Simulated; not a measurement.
# CH3O3S radical: one molecule under many settings

Aim: run CH3O3S radical under a spread of inputs, and see what each costs and gives.

Computed with an electronic-structure code, Gaussian basis. Level: the settings change from run to run.

## Step 1: The geometry

An earlier PBE0-D4 in a triple-zeta def2 set relaxation fixed the geometry.

8 atoms, charge 0, spin multiplicity 2.

Atoms are counted from 1 here; the program's logs count them from 0.

Bond lengths: C1–S2 1.718 Å, C1–H6 1.080 Å, C1–H7 1.081 Å, S2–O3 1.423 Å, S2–O4 1.428 Å, S2–O5 1.593 Å, O5–H8 0.967 Å. Angles: S2–C1–H6 118.0°, S2–C1–H7 118.6°, H6–C1–H7 122.9°, C1–S2–O3 108.6°, C1–S2–O4 108.8°, C1–S2–O5 102.4°, O3–S2–O4 122.0°, O3–S2–O5 105.3°, O4–S2–O5 107.9°, S2–O5–H8 108.4°.

## Step 2: r2SCAN/def2-SVPD

Options: charge +1, multiplicity 1, rVV10 dispersion, relativity set to none.

in.yaml

```yaml
crystal:
  periodic: [false, false, false]
  atoms:
    - {symbol: C, position_ang: [0.840597, 0.685670, 0.514354]}
    - {symbol: S, position_ang: [-0.138395, -0.192722, -0.591518]}
    - {symbol: O, position_ang: [-0.518179, 0.678217, -1.650415]}
    - {symbol: O, position_ang: [0.467428, -1.462448, -0.836037]}
    - {symbol: O, position_ang: [-1.469444, -0.438032, 0.248544]}
    - {symbol: H, position_ang: [1.871553, 0.384015, 0.628848]}
    - {symbol: H, position_ang: [0.442099, 1.590001, 0.952154]}
    - {symbol: H, position_ang: [-1.403460, -1.301702, 0.678269]}
basis:
  gaussian: {orbitals: def2-SVPD}
total_charge: 1
hamiltonian: {xc: {name: r2SCAN}, dispersion: rvv10, pseudopotentials: {relativity: none}}
output: {forces: true}
```

On the command line:

```console
$ dft run in.yaml --threads 4 --pin off --events-out ev --progress --plain --max-ram 10444MiB
```

The program printed, shortened:

```text
Functional definition: r2SCAN+rVV10
  name "r2SCAN+rVV10"
  cite "Furness, Kaplan, Ning, Perdew & Sun, J. Phys. Chem. Lett. 11, 8208 (2020) doi:10.1021/acs.jpclett.0c02405"
  cite "Furness, Kaplan, Ning, Perdew & Sun, J. Phys. Chem. Lett. 11, 9248 (2020) doi:10.1021/acs.jpclett.0c03077"
  cite "Vydrov & Van Voorhis, J. Chem. Phys. 133, 244103 (2010) doi:10.1063/1.3521275"
  cite "Sabatini, Gorni & de Gironcoli, Phys. Rev. B 87, 041108(R) (2013) doi:10.1103/PhysRevB.87.041108"
  cite "Ning et al., Phys. Rev. B 106, 075422 (2022) doi:10.1103/PhysRevB.106.075422"
  parent "r2scan"
[...]
1186 factors; their error is unknown
[...]
mean field -18033.84854940 eV, -662.7317104089 hartree, gradient 1.7e-5 eV, S^2 0.000000; 1 other end points of the search recorded, 0 dependent functions left out
[...]
reference -18033.84856876 eV, -662.7317111203 hartree; 24, 24 occupied and 116, 116 virtual orbitals, 1186 factors
Total energy: -18033.84856876 eV, -662.7317111203 hartree
Atom 0 at     0.840597     0.685670     0.514354 Å, force    -0.342545     0.457131    -0.577964 eV/Å
Atom 1 at    -0.138395    -0.192722    -0.591518 Å, force    -0.899246    -1.793111     0.670311 eV/Å
Atom 2 at    -0.518179     0.678217    -1.650415 Å, force    -0.012755     2.248405    -1.428461 eV/Å
Atom 3 at     0.467428    -1.462448    -0.836037 Å, force     1.158504    -1.444802    -0.095764 eV/Å
Atom 4 at    -1.469444    -0.438032     0.248544 Å, force    -0.096887     0.884714     0.374754 eV/Å
Atom 5 at     1.871553     0.384015     0.628848 Å, force     0.744104    -0.144306     0.072323 eV/Å
Atom 6 at     0.442099     1.590001     0.952154 Å, force    -0.303170     0.482590     0.582923 eV/Å
Atom 7 at    -1.403460    -1.301702     0.678269 Å, force    -0.248004    -0.690622     0.401879 eV/Å
Dipole moment:     0.503164     0.392036     1.119958 e Å
```

Wall time 3.9 s (4 threads of Arm Neoverse V2, shared host).

Largest force 2.664 eV/Å.

## Step 3: B2GP-PLYP/cc-pVTZ

Set apart from the defaults: atoms shaken by 0.08 Å.

in.yaml

```yaml
crystal:
  periodic: [false, false, false]
  atoms:
    - {symbol: C, position_ang: [0.740904, 0.898222, 0.609554]}
    - {symbol: S, position_ang: [-0.059886, -0.228890, -0.557696]}
    - {symbol: O, position_ang: [-0.562087, 0.714481, -1.670197]}
    - {symbol: O, position_ang: [0.571334, -1.299289, -1.029410]}
    - {symbol: O, position_ang: [-1.482001, -0.553651, 0.273492]}
    - {symbol: H, position_ang: [1.755536, 0.363802, 0.586445]}
    - {symbol: H, position_ang: [0.205368, 1.523203, 1.066380]}
    - {symbol: H, position_ang: [-1.390254, -1.332393, 0.732119]}
basis:
  gaussian: {orbitals: cc-pVTZ}
magnetization: {spin_polarized: true, initial_magnetization: 1}
hamiltonian: {xc: {name: B2GP-PLYP}}
output: {forces: true}
```

Same command.

The program printed, shortened:

```text
Functional definition: B2GP-PLYP
  name "B2GP-PLYP"
  cite "Karton, Tarnopolsky, Lamère, Schatz & Martin, J. Phys. Chem. A 112, 12868 (2008) doi:10.1021/jp801805p"
  cite "Becke, Phys. Rev. A 38, 3098 (1988) doi:10.1103/PhysRevA.38.3098"
  cite "Lee, Yang & Parr, Phys. Rev. B 37, 785 (1988) doi:10.1103/PhysRevB.37.785"
[...]
1163 factors; integrals over basis functions are off by at most 8.3e-4 eV
[...]
mean field -18037.99375993 eV, -662.8840440860 hartree, gradient 5.1e-6 eV, S^2 0.759760; 0 other end points of the search recorded, 0 dependent functions left out
9 core orbitals not correlated: weight in the atoms' cores, before any rotation towards them, 1.000 or more for the frozen orbitals, at most 0.000 for the correlated occupied ones
reference -18037.99385225 eV, -662.8840474790 hartree; 16, 15 occupied and 171, 172 virtual orbitals, 1163 factors
second order -32.87785601 eV of doubles, -0.00000000 eV of singles
[...]
Total energy: -18049.82988042 eV, -663.3190134912 hartree
Atom 0 at     0.740904     0.898222     0.609554 Å, force     5.659613    -9.013226    -5.628506 eV/Å
Atom 1 at    -0.059886    -0.228890    -0.557696 Å, force    -9.041303    13.359724    -0.496155 eV/Å
Atom 2 at    -0.562087     0.714481    -1.670197 Å, force     1.367636    -2.281706     3.532705 eV/Å
Atom 3 at     0.571334    -1.299289    -1.029410 Å, force     5.428748    -8.821176    -1.828352 eV/Å
Atom 4 at    -1.482001    -0.553651     0.273492 Å, force     1.073437     2.672854    -2.312535 eV/Å
Atom 5 at     1.755536     0.363802     0.586445 Å, force    -1.128972     2.235384     1.162373 eV/Å
Atom 6 at     0.205368     1.523203     1.066380 Å, force    -3.682419     4.934416     3.765411 eV/Å
Atom 7 at    -1.390254    -1.332393     0.732119 Å, force     0.323260    -3.086269     1.805059 eV/Å
Dipole moment:     0.292965    -0.176059     0.948572 e Å
```

Wall time 14 s (4 threads of Arm Neoverse V2, shared host); peak memory 0.97 GiB.

Largest force 16.139 eV/Å, dipole 4.84 D, ⟨S²⟩ 0.760.

## Step 4: wB97/aug-pcseg-2

Set apart from the defaults: charge +1, multiplicity 1, finite nuclei.

in.yaml

```yaml
crystal:
  periodic: [false, false, false]
  atoms:
    - {symbol: C, position_ang: [0.840597, 0.685670, 0.514354]}
    - {symbol: S, position_ang: [-0.138395, -0.192722, -0.591518]}
    - {symbol: O, position_ang: [-0.518179, 0.678217, -1.650415]}
    - {symbol: O, position_ang: [0.467428, -1.462448, -0.836037]}
    - {symbol: O, position_ang: [-1.469444, -0.438032, 0.248544]}
    - {symbol: H, position_ang: [1.871553, 0.384015, 0.628848]}
    - {symbol: H, position_ang: [0.442099, 1.590001, 0.952154]}
    - {symbol: H, position_ang: [-1.403460, -1.301702, 0.678269]}
basis:
  gaussian: {orbitals: aug-pcseg-2, nuclear_model: gaussian}
total_charge: 1
hamiltonian: {xc: {name: wB97}}
output: {forces: true}
```

Launched as before.

The program printed, shortened:

```text
Functional definition: wB97
  name "wB97"
  cite "Chai & Head-Gordon, J. Chem. Phys. 128, 084106 (2008) doi:10.1063/1.2834918"
  cite "Becke, J. Chem. Phys. 107, 8554 (1997) doi:10.1063/1.475007"
[...]
  # The coefficients of nought are those of the uniform gas.
[...]
      + integral(e_c_pw_opposite_spin*poly(b97_u_opposite, 1, cos1, cos2, cos3, cos4))
1300 factors; their error is unknown
673 factors; integrals over basis functions are off by at most 4.0e-5 eV
[...]
mean field -18051.65700901 eV, -663.3861592286 hartree, gradient 3.4e-5 eV, S^2 0.000000; 0 other end points of the search recorded, 0 dependent functions left out
[...]
reference -18051.65699090 eV, -663.3861585628 hartree; 24, 24 occupied and 279, 279 virtual orbitals, 1300 factors
Total energy: -18051.65699090 eV, -663.3861585628 hartree
Atom 0 at     0.840597     0.685670     0.514354 Å, force    -0.044597     0.811245    -0.421475 eV/Å
Atom 1 at    -0.138395    -0.192722    -0.591518 Å, force    -2.755663    -3.281125    -1.714597 eV/Å
Atom 2 at    -0.518179     0.678217    -1.650415 Å, force     1.071667     0.737765     0.895435 eV/Å
Atom 3 at     0.467428    -1.462448    -0.836037 Å, force     0.241193     1.043065     0.566876 eV/Å
Atom 4 at    -1.469444    -0.438032     0.248544 Å, force     1.422992     0.845027    -0.057726 eV/Å
Atom 5 at     1.871553     0.384015     0.628848 Å, force     0.499355    -0.070457     0.101757 eV/Å
Atom 6 at     0.442099     1.590001     0.952154 Å, force    -0.184369     0.264600     0.478708 eV/Å
Atom 7 at    -1.403460    -1.301702     0.678269 Å, force    -0.250578    -0.350120     0.151022 eV/Å
Dipole moment:     0.634766     0.497659     1.260227 e Å
```

Run time: 9.5 s. Hardware: 4 threads of Arm Neoverse V2, shared host; peak memory 0.86 GiB.

Largest force 4.615 eV/Å.

## Step 5: BLYP/cc-pVDZ

This run has atoms shaken by 0.15 Å.

in.yaml

```yaml
crystal:
  periodic: [false, false, false]
  atoms:
    - {symbol: C, position_ang: [1.170382, 0.846812, 0.365875]}
    - {symbol: S, position_ang: [-0.141868, 0.071025, -0.663209]}
    - {symbol: O, position_ang: [-0.311999, 0.667383, -1.718395]}
    - {symbol: O, position_ang: [0.553267, -1.254360, -1.067010]}
    - {symbol: O, position_ang: [-1.650688, -0.419607, 0.301670]}
    - {symbol: H, position_ang: [2.121717, 0.465587, 0.711509]}
    - {symbol: H, position_ang: [0.230742, 1.515243, 0.999648]}
    - {symbol: H, position_ang: [-1.418813, -1.459860, 0.681516]}
basis:
  gaussian: {orbitals: cc-pVDZ}
magnetization: {spin_polarized: true, initial_magnetization: 1}
hamiltonian: {xc: {name: BLYP}}
output: {forces: true}
```

The command is unchanged.

The program printed, shortened:

```text
Functional definition: BLYP
  name "BLYP"
  cite "Becke, Phys. Rev. A 38, 3098 (1988) doi:10.1103/PhysRevA.38.3098"
  cite "Lee, Yang & Parr, Phys. Rev. B 37, 785 (1988) doi:10.1103/PhysRevB.37.785"
[...]
1010 factors; their error is unknown
[...]
mean field -18050.94685121 eV, -663.3600614109 hartree, gradient 7.9e-6 eV, S^2 0.755133; 2 other end points of the search recorded, 0 dependent functions left out
[...]
reference -18050.94711513 eV, -663.3600711096 hartree; 25, 24 occupied and 64, 65 virtual orbitals, 1010 factors
Total energy: -18050.94711513 eV, -663.3600711096 hartree
Atom 0 at     1.170382     0.846812     0.365875 Å, force    -6.212482     2.714515     1.494230 eV/Å
Atom 1 at    -0.141868     0.071025    -0.663209 Å, force     8.756640   -21.274506    26.049718 eV/Å
Atom 2 at    -0.311999     0.667383    -1.718395 Å, force    -7.395217    19.167885   -28.077985 eV/Å
Atom 3 at     0.553267    -1.254360    -1.067010 Å, force    -0.527703    -0.662417     1.856869 eV/Å
Atom 4 at    -1.650688    -0.419607     0.301670 Å, force     1.656936    -2.015022     0.575531 eV/Å
Atom 5 at     2.121717     0.465587     0.711509 Å, force     0.362249    -0.490521     0.216762 eV/Å
Atom 6 at     0.230742     1.515243     0.999648 Å, force     3.696913    -1.119273    -0.568578 eV/Å
Atom 7 at    -1.418813    -1.459860     0.681516 Å, force    -0.337337     3.679339    -1.546547 eV/Å
Dipole moment:     0.074266     0.173332     0.583350 e Å
```

It took 1.4 s on 4 threads of Arm Neoverse V2, shared host.

Largest force 34.792 eV/Å, dipole 2.94 D, ⟨S²⟩ 0.755.

(Continued in part 2 of 2.)
